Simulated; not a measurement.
# NH3O (triplet): correlated methods under varied settings at distance N1–H4 along a hydrogen transfer = 1.012 Å

Aim: run NH3O (triplet) at one geometry under a spread of methods and options, and see what each costs and gives.

Method: the settings change from run to run; program: unnamed code, Gaussian basis.

7 further runs of the same task are left out: 5 that didn't finish, 2 set aside as unsound or not needed.

**1. The geometry**

The geometry derives from fragments relaxed apart (PBE0/def2-TZVP) and kept rigid, so it is no stationary point. A hydrogen atom is moved between rigid fragments.

5 atoms, charge 0, spin multiplicity 3.

Atoms are counted from 1 here; the program's logs count them from 0.

Bond lengths: N1–H2 1.012 Å, N1–H3 1.012 Å, N1–H4 1.012 Å, H4–O5 1.255 Å. Angles: H2–N1–H3 107.1°, H2–N1–H4 107.1°, H3–N1–H4 107.1°, N1–H4–O5 180.0°.

**2. NEVPT2(6,6)/cc-pVDZ**

in.yaml

```yaml
crystal:
  periodic: [false, false, false]
  atoms:
    - {symbol: N, position_ang: [-1.110867, -0.017258, -0.026862]}
    - {symbol: H, position_ang: [-1.408147, 0.950575, -0.026861]}
    - {symbol: H, position_ang: [-1.408146, -0.419557, 0.853398]}
    - {symbol: H, position_ang: [-0.098407, -0.017258, -0.026862]}
    - {symbol: O, position_ang: [1.156133, -0.017257, -0.026862]}
basis:
  gaussian: {orbitals: cc-pVDZ}
magnetization: {spin_polarized: false, initial_magnetization: 2}
correlation: {method: sc_nevpt2, electrons: outside_noble_gas, active_space: {window: {electrons: 6, orbitals: 6}, states: [{multiplicity: 3, weights: [0.5, 1, 1, 1]}, {multiplicity: 5, weights: [1]}], root: 0}}
output: {forces: true}
```

Launch:

```
dft run in.yaml --threads 1 --pin off --events-out ev --progress --plain --max-ram 2393MiB
```

The program printed, cut to the lines that bear on the results:

```text
Functional definition: HF
  name "HF"
  cite "Fock, Z. Phys. 61, 126 (1930) doi:10.1007/BF01340294"
  parent pbe
[...]
762 factors; integrals over basis functions are off by at most 1.8e-7 eV
[...]
mean field -3562.70961105 eV, -130.9271633148 hartree, gradient 4.3e-6 eV, S^2 2.000000; 12 other end points of the search recorded, 0 dependent functions left out
reference -3562.70961105 eV, -130.9271633148 hartree; 10, 8 occupied and 33, 35 virtual orbitals, 762 factors
state -3562.65833119 eV, -130.9252788148 hartree
state -3562.56761416 eV, -130.9219450252 hartree
state -3562.02669078 eV, -130.9020664578 hartree
state -3559.41997275 eV, -130.8062713370 hartree
state -3562.65833119 eV, -130.9252788148 hartree; corrected -3571.32041008 eV, -131.2436043425 hartree
state -3562.56761416 eV, -130.9219450252 hartree; corrected -3571.22676815 eV, -131.2401630651 hartree
state -3562.02669078 eV, -130.9020664578 hartree; corrected -3570.48470733 eV, -131.2128928328 hartree
state -3559.41997275 eV, -130.8062713370 hartree; corrected -3568.33707194 eV, -131.1339686879 hartree
state -3555.62996215 eV, -130.6669910164 hartree
state -3555.62996215 eV, -130.6669910164 hartree; corrected -3563.58032811 eV, -130.9591615765 hartree
[...]
Total energy: -3571.32041008 eV, -131.2436043425 hartree
Atom 0 at    -1.110867    -0.017258    -0.026862 Å, force    -3.120589    -0.483407    -0.752425 eV/Å
Atom 1 at    -1.408147     0.950575    -0.026861 Å, force    -0.007057     0.578792     0.122640 eV/Å
Atom 2 at    -1.408146    -0.419557     0.853398 Å, force    -0.007057    -0.129043     0.577398 eV/Å
Atom 3 at    -0.098407    -0.017258    -0.026862 Å, force     0.451508    -0.042574    -0.066267 eV/Å
Atom 4 at     1.156133    -0.017257    -0.026862 Å, force     2.683194     0.076232     0.118654 eV/Å
Dipole moment:    -0.090467     0.170354     0.265157 e Å
```

It took 4.6 s on 1 thread of Arm Neoverse V2, shared host.

From the report: 200 determinants; active occupations (of the averaged states) 1.68, 1.52, 1.33, 1.23, 0.23, 0.02.

**3. MP2 on ROHF/cc-pVDZ**

Changes to in.yaml since step 2:

```diff
@@ -11,3 +11,3 @@
 magnetization: {spin_polarized: false, initial_magnetization: 2}
-correlation: {method: sc_nevpt2, electrons: outside_noble_gas, active_space: {window: {electrons: 6, orbitals: 6}, states: [{multiplicity: 3, weights: [0.5, 1, 1, 1]}, {multiplicity: 5, weights: [1]}], root: 0}}
+correlation: {method: mp2, electrons: all}
 output: {forces: true}
```

Launched as before.

The program printed, cut to the lines that bear on the results:

```text
Functional definition: HF
  name "HF"
  cite "Fock, Z. Phys. 61, 126 (1930) doi:10.1007/BF01340294"
  parent pbe
[...]
393 factors; integrals over basis functions are off by at most 1.2e-3 eV
[...]
mean field -3562.70956797 eV, -130.9271617316 hartree, gradient 4.3e-6 eV, S^2 2.000000; 12 other end points of the search recorded, 0 dependent functions left out
[...]
reference -3562.70956797 eV, -130.9271617316 hartree; 10, 8 occupied and 33, 35 virtual orbitals, 393 factors
second order -8.46555404 eV of doubles, -0.14621420 eV of singles
[...]
Total energy: -3571.32133621 eV, -131.2436383773 hartree
Atom 0 at    -1.110867    -0.017258    -0.026862 Å, force    -2.556581    -0.392080    -0.610275 eV/Å
Atom 1 at    -1.408147     0.950575    -0.026861 Å, force     0.025133     0.402822     0.112058 eV/Å
Atom 2 at    -1.408146    -0.419557     0.853398 Å, force     0.025133    -0.065523     0.412952 eV/Å
Atom 3 at    -0.098407    -0.017258    -0.026862 Å, force    -0.382240     0.007731     0.012034 eV/Å
Atom 4 at     1.156133    -0.017257    -0.026862 Å, force     2.888555     0.047050     0.073230 eV/Å
Dipole moment:    -0.020841     0.174477     0.271576 e Å
```

Wall time 1.6 s (1 thread of Arm Neoverse V2, shared host).

**4. CCSD on UHF/cc-pVDZ**

Changes to in.yaml since step 3:

```diff
@@ -9,5 +9,5 @@
 basis:
-  gaussian: {orbitals: cc-pVDZ}
-magnetization: {spin_polarized: false, initial_magnetization: 2}
-correlation: {method: mp2, electrons: all}
-output: {forces: true}
+  gaussian: {orbitals: cc-pVDZ, fitting: {mean_field: def2-universal-jkfit}}
+magnetization: {spin_polarized: true, initial_magnetization: 2}
+hamiltonian: {pseudopotentials: {relativity: none}}
+correlation: {method: ccsd, electrons: valence}
```

Same command.

The program printed, cut to the lines that bear on the results:

```text
Functional definition: HF
  name "HF"
  cite "Fock, Z. Phys. 61, 126 (1930) doi:10.1007/BF01340294"
  parent pbe
[...]
208 factors; integrals over basis functions are off by at most 1.9e-1 eV
[...]
mean field -3562.94976345 eV, -130.9359887526 hartree, gradient 2.1e-6 eV, S^2 2.017279; 14 other end points of the search recorded, 0 dependent functions left out
determinant -3562.94976345 eV, -130.9359887526 hartree, with singles and doubles -3572.09361697 eV, -131.2720191717 hartree
determinant -3562.89135346 eV, -130.9338422252 hartree, with singles and doubles -3572.01564752 eV, -131.2691538471 hartree
determinant -3562.36180702 eV, -130.9143817523 hartree, with singles and doubles -3571.27140713 eV, -131.2418035174 hartree
determinant -3559.94318933 eV, -130.8254991917 hartree, with singles and doubles -3569.18972180 eV, -131.1653029926 hartree
determinant -3562.94976345 eV, -130.9359887526 hartree, with singles and doubles -3572.09889109 eV, -131.2722129919 hartree
determinant -3562.89135346 eV, -130.9338422252 hartree, with singles and doubles -3572.02275125 eV, -131.2694149043 hartree
2 core orbitals not correlated: weight in the atoms' cores, before any rotation towards them, 1.000 or more for the frozen orbitals, at most 0.000 for the correlated occupied ones
reference -3562.94976345 eV, -130.9359887526 hartree; 8, 6 occupied and 33, 35 virtual orbitals, 208 factors
second order -8.26565636 eV of doubles, -0.00000000 eV of singles
cycle   1  -9.14912468 eV  change    3.0e-6 eV  update   1.6e-6
Total energy: -3572.09888813 eV, -131.2722128831 hartree
```

Wall time 3.4 s (1 thread of Arm Neoverse V2, shared host).

From the report: ⟨S²⟩ of the determinant 2.017 (pure triplet: 2.00); correlation -9.1491 eV; T1 0.024; largest double amplitude 0.04.

**5. CCSD(T) on UHF/6-31G***

Changes to in.yaml since step 4:

```diff
@@ -9,5 +9,4 @@
 basis:
-  gaussian: {orbitals: cc-pVDZ, fitting: {mean_field: def2-universal-jkfit}}
+  gaussian: {orbitals: "6-31G*"}
 magnetization: {spin_polarized: true, initial_magnetization: 2}
-hamiltonian: {pseudopotentials: {relativity: none}}
-correlation: {method: ccsd, electrons: valence}
+correlation: {method: ccsd_t, electrons: valence}
```

The command is unchanged.

The program printed, cut to the lines that bear on the results:

```text
Functional definition: HF
  name "HF"
  cite "Fock, Z. Phys. 61, 126 (1930) doi:10.1007/BF01340294"
  parent pbe
[...]
357 factors; integrals over basis functions are off by at most 6.8e-4 eV
[...]
mean field -3562.36689182 eV, -130.9145686152 hartree, gradient 5.8e-6 eV, S^2 2.018172; 14 other end points of the search recorded, 0 dependent functions left out
determinant -3562.36689182 eV, -130.9145686152 hartree, with singles and doubles -3570.84021094 eV, -131.2259573497 hartree
determinant -3562.30782094 eV, -130.9123978004 hartree, with singles and doubles -3570.76116318 eV, -131.2230523981 hartree
determinant -3561.77589468 eV, -130.8928498711 hartree, with singles and doubles -3569.97811793 eV, -131.1942760159 hartree
determinant -3559.34858733 eV, -130.8036479712 hartree, with singles and doubles -3568.02102399 eV, -131.1223541401 hartree
determinant -3562.36689182 eV, -130.9145686152 hartree, with singles and doubles -3570.84526589 eV, -131.2261431156 hartree
determinant -3562.30782094 eV, -130.9123978004 hartree, with singles and doubles -3570.76806209 eV, -131.2233059284 hartree
2 core orbitals not correlated: weight in the atoms' cores, before any rotation towards them, 1.000 or more for the frozen orbitals, at most 0.000 for the correlated occupied ones
reference -3562.36689182 eV, -130.9145686152 hartree; 8, 6 occupied and 26, 28 virtual orbitals, 357 factors
second order -7.61263379 eV of doubles, -0.00000000 eV of singles
cycle   1  -8.47837150 eV  change    2.6e-6 eV  update   1.4e-6
perturbative correction -0.13727258 eV, -0.0050446742 hartree
Total energy: -3570.98253589 eV, -131.2311876952 hartree
```

Wall time 3.3 s (1 thread of Arm Neoverse V2, shared host).

From the report: ⟨S²⟩ of the determinant 2.018 (pure triplet: 2.00); correlation -8.6156 eV; T1 0.025; largest double amplitude 0.04.

**6. CCSD on ROHF/6-31G***

Changes to in.yaml since step 5:

```diff
@@ -10,3 +10,4 @@
   gaussian: {orbitals: "6-31G*"}
-magnetization: {spin_polarized: true, initial_magnetization: 2}
-correlation: {method: ccsd_t, electrons: valence}
+magnetization: {spin_polarized: false, initial_magnetization: 2}
+correlation: {method: ccsd, electrons: outside_noble_gas, diis_vectors: 4}
+output: {forces: true}
```

The command is unchanged.

The program printed, cut to the lines that bear on the results:

```text
Functional definition: HF
  name "HF"
  cite "Fock, Z. Phys. 61, 126 (1930) doi:10.1007/BF01340294"
  parent pbe
[...]
357 factors; integrals over basis functions are off by at most 6.8e-4 eV
[...]
mean field -3562.12300435 eV, -130.9056059162 hartree, gradient 2.4e-6 eV, S^2 2.000000; 12 other end points of the search recorded, 0 dependent functions left out
[...]
determinant -3562.12300435 eV, -130.9056059162 hartree, with singles and doubles -3570.83112493 eV, -131.2256234451 hartree
determinant -3562.06539875 eV, -130.9034889494 hartree, with singles and doubles -3570.75111956 eV, -131.2226833019 hartree
determinant -3561.63074545 eV, -130.8875157353 hartree, with singles and doubles -3569.97611422 eV, -131.1942023810 hartree
determinant -3562.12300435 eV, -130.9056059162 hartree, with singles and doubles -3570.83915321 eV, -131.2259184789 hartree
[...]
reference -3562.12300435 eV, -130.9056059162 hartree; 8, 6 occupied and 26, 28 virtual orbitals, 357 factors
second order -7.68237024 eV of doubles, -0.14389159 eV of singles
cycle   1  -8.71614509 eV  change    3.8e-6 eV  update   1.6e-6
[...]
cycle   9  -8.71614305 eV  change   -5.1e-9 eV  update   2.0e-8
[...]
Total energy: -3570.83914740 eV, -131.2259182653 hartree
Atom 0 at    -1.110867    -0.017258    -0.026862 Å, force    -2.660417    -0.193320    -0.300903 eV/Å
Atom 1 at    -1.408147     0.950575    -0.026861 Å, force    -0.075353     0.391482     0.024012 eV/Å
Atom 2 at    -1.408146    -0.419557     0.853398 Å, force    -0.075352    -0.140888     0.366041 eV/Å
Atom 3 at    -0.098407    -0.017258    -0.026862 Å, force    -0.375465    -0.128913    -0.200654 eV/Å
Atom 4 at     1.156133    -0.017257    -0.026862 Å, force     3.186588     0.071639     0.111504 eV/Å
Dipole moment:    -0.076649     0.200761     0.312486 e Å
```

It took 9 s on 1 thread of Arm Neoverse V2, shared host.

From the report: correlation -8.7161 eV; T1 0.035; largest double amplitude 0.04.

**7. CCSD/cc-pVDZ**

Changes to in.yaml since step 6:

```diff
@@ -9,5 +9,5 @@
 basis:
-  gaussian: {orbitals: "6-31G*"}
+  gaussian: {orbitals: cc-pVDZ}
 magnetization: {spin_polarized: false, initial_magnetization: 2}
-correlation: {method: ccsd, electrons: outside_noble_gas, diis_vectors: 4}
-output: {forces: true}
+hamiltonian: {xc: {name: PBE}}
+correlation: {method: ccsd, electrons: valence}
```

The command is unchanged.

The program printed, cut to the lines that bear on the results:

```text
Functional definition: PBE
  name "PBE"
  cite "Perdew, Burke & Ernzerhof, Phys. Rev. Lett. 77, 3865 (1996) doi:10.1103/PhysRevLett.77.3865"
  parent pbe
[...]
393 factors; integrals over basis functions are off by at most 1.2e-3 eV
[...]
mean field -3577.06763103 eV, -131.4548108166 hartree, gradient 9.9e-6 eV, S^2 2.000000; 10 other end points of the search recorded, 0 dependent functions left out
[...]
2 core orbitals not correlated: weight in the atoms' cores, before any rotation towards them, 1.000 or more for the frozen orbitals, at most 0.000 for the correlated occupied ones
reference -3561.61406878 eV, -130.8869028789 hartree; 8, 6 occupied and 33, 35 virtual orbitals, 393 factors
second order -9.37522684 eV of doubles, -0.71491263 eV of singles
cycle   1  -9.97017325 eV  change   -2.0e-1 eV  update   7.1e-2
[...]
cycle  13  -10.39813892 eV  change    3.0e-6 eV  update   1.4e-5
WARN: these amplitudes may be one of several solutions (largest doubles amplitude 0.04, level shift 1.46 eV)
Total energy: -3572.01220770 eV, -131.2690274361 hartree
```

It took 8.5 s on 1 thread of Arm Neoverse V2, shared host.

From the report: correlation -10.3981 eV; T1 0.045; largest double amplitude 0.04. The orbitals are Kohn-Sham ones, so correlation energy and T1 don't compare with those on Hartree-Fock orbitals. The report flags that the cluster equations may have other roots.

**8. CCSD(T) on ROHF/cc-pVDZ**

Changes to in.yaml since step 7:

```diff
@@ -11,3 +11,3 @@
 magnetization: {spin_polarized: false, initial_magnetization: 2}
-hamiltonian: {xc: {name: PBE}}
-correlation: {method: ccsd, electrons: valence}
+correlation: {method: ccsd_t, electrons: outside_noble_gas}
+scf: {lower_state_search: full}
```

Same command.

The program printed, cut to the lines that bear on the results:

```text
Functional definition: HF
  name "HF"
  cite "Fock, Z. Phys. 61, 126 (1930) doi:10.1007/BF01340294"
  parent pbe
[...]
393 factors; integrals over basis functions are off by at most 1.2e-3 eV
[...]
mean field -3562.70956797 eV, -130.9271617316 hartree, gradient 4.3e-6 eV, S^2 2.000000; 19 other end points of the search recorded, 0 dependent functions left out
[...]
determinant -3562.70956797 eV, -130.9271617316 hartree, with singles and doubles -3572.08585484 eV, -131.2717339187 hartree
determinant -3562.65262028 eV, -130.9250689426 hartree, with singles and doubles -3572.00708406 eV, -131.2688391459 hartree
determinant -3562.21340596 eV, -130.9089281139 hartree, with singles and doubles -3571.26998167 eV, -131.2417511325 hartree
determinant -3562.70956797 eV, -130.9271617316 hartree, with singles and doubles -3572.09389831 eV, -131.2720295106 hartree
determinant -3562.65262028 eV, -130.9250689426 hartree, with singles and doubles -3572.01767597 eV, -131.2692283912 hartree
2 core orbitals not correlated: weight in the atoms' cores, before any rotation towards them, 1.000 or more for the frozen orbitals, at most 0.000 for the correlated occupied ones
reference -3562.70956797 eV, -130.9271617316 hartree; 8, 6 occupied and 33, 35 virtual orbitals, 393 factors
second order -8.34091150 eV of doubles, -0.14469885 eV of singles
cycle   1  -9.38432619 eV  change    4.1e-6 eV  update   1.7e-6
perturbative correction -0.17933078 eV, -0.0065902848 hartree
Total energy: -3572.27322495 eV, -131.2786196430 hartree
```

It took 5.5 s on 1 thread of Arm Neoverse V2, shared host.

From the report: correlation -9.5637 eV; T1 0.034; largest double amplitude 0.04.

**9. CCSD on UHF/cc-pVDZ**

Changes to in.yaml since step 8:

```diff
@@ -10,4 +10,5 @@
   gaussian: {orbitals: cc-pVDZ}
-magnetization: {spin_polarized: false, initial_magnetization: 2}
-correlation: {method: ccsd_t, electrons: outside_noble_gas}
-scf: {lower_state_search: full}
+magnetization: {spin_polarized: true, initial_magnetization: 2}
+correlation: {method: ccsd, electrons: outside_noble_gas}
+scf: {lower_state_search: off}
+output: {forces: true}
```

The command is unchanged.

The program printed, cut to the lines that bear on the results:

```text
Functional definition: HF
  name "HF"
  cite "Fock, Z. Phys. 61, 126 (1930) doi:10.1007/BF01340294"
  parent pbe
[...]
393 factors; integrals over basis functions are off by at most 1.2e-3 eV
[...]
mean field -3562.95108411 eV, -130.9360372861 hartree, gradient 2.4e-6 eV, S^2 2.017280; 0 other end points of the search recorded, 0 dependent functions left out
2 core orbitals not correlated: weight in the atoms' cores, before any rotation towards them, 1.000 or more for the frozen orbitals, at most 0.000 for the correlated occupied ones
reference -3562.95108411 eV, -130.9360372861 hartree; 8, 6 occupied and 33, 35 virtual orbitals, 393 factors
second order -8.26705294 eV of doubles, -0.00000000 eV of singles
cycle   1  -8.84486479 eV  change   -5.8e-1 eV  update   6.0e-2
[...]
cycle  21  -9.14830702 eV  change   -7.7e-9 eV  update   2.3e-8
[...]
Total energy: -3572.09939113 eV, -131.2722313683 hartree
Atom 0 at    -1.110867    -0.017258    -0.026862 Å, force    -2.800834    -0.448498    -0.698089 eV/Å
Atom 1 at    -1.408147     0.950575    -0.026861 Å, force    -0.046265     0.541251     0.127894 eV/Å
Atom 2 at    -1.408146    -0.419557     0.853398 Å, force    -0.046265    -0.108660     0.545438 eV/Å
Atom 3 at    -0.098407    -0.017258    -0.026862 Å, force    -0.022934    -0.052910    -0.082355 eV/Å
Atom 4 at     1.156133    -0.017257    -0.026862 Å, force     2.916299     0.068818     0.107113 eV/Å
Dipole moment:    -0.070891     0.171708     0.267266 e Å
Checks for a lower state left out: starts, cluster_reference, orbital_swaps, neighbouring_geometries, increment
```

Run time: 12 s. Hardware: 1 thread of Arm Neoverse V2, shared host.

From the report: ⟨S²⟩ of the determinant 2.017 (pure triplet: 2.00); correlation -9.1483 eV; T1 0.024; largest double amplitude 0.04.

**10. The runs in one table**

Where basis and cores are those of an earlier UCCSDT(Q)/cc-pVDZ run (-3572.3074 eV), and the state is the same kind, the miss against it is given. † marks a result that the program doubts.

```csv
level,correlated,functions,energy (eV),from UCCSDT(Q) (meV),time
"NEVPT2(6,6)/cc-pVDZ (lowest root of an average)",outside noble gas,43,-3571.3204,,4.6 s
MP2 on ROHF/cc-pVDZ,all,43,-3571.3213,,1.6 s
CCSD on UHF/cc-pVDZ,valence,43,-3572.0989,,3.4 s
CCSD(T) on UHF/6-31G*,valence,36,-3570.9825,,3.3 s
CCSD on ROHF/6-31G*,outside noble gas,36,-3570.8391,,9 s
CCSD/cc-pVDZ (on PBE orbitals) †,valence,43,-3572.0122,295.2,8.5 s
CCSD(T) on ROHF/cc-pVDZ,outside noble gas,43,-3572.2732,34.2,5.5 s
CCSD on UHF/cc-pVDZ,outside noble gas,43,-3572.0994,208.0,12 s
```

**11. Results**

```
quantity                       value
    runs                           8
quickest  MP2 on ROHF/cc-pVDZ, 1.6 s
 slowest   CCSD on UHF/cc-pVDZ, 12 s
```

What this shows: Total energies in different bases, with other cores or another treatment of relativity can't be set against each other. CCSD on UHF/cc-pVDZ took 8 times as long as MP2 on ROHF/cc-pVDZ; the jobs differ in more than the method. Among the correlated runs with a miss given, it spans +34 to +295 meV. Cores frozen from Kohn-Sham orbitals shift the total energy.
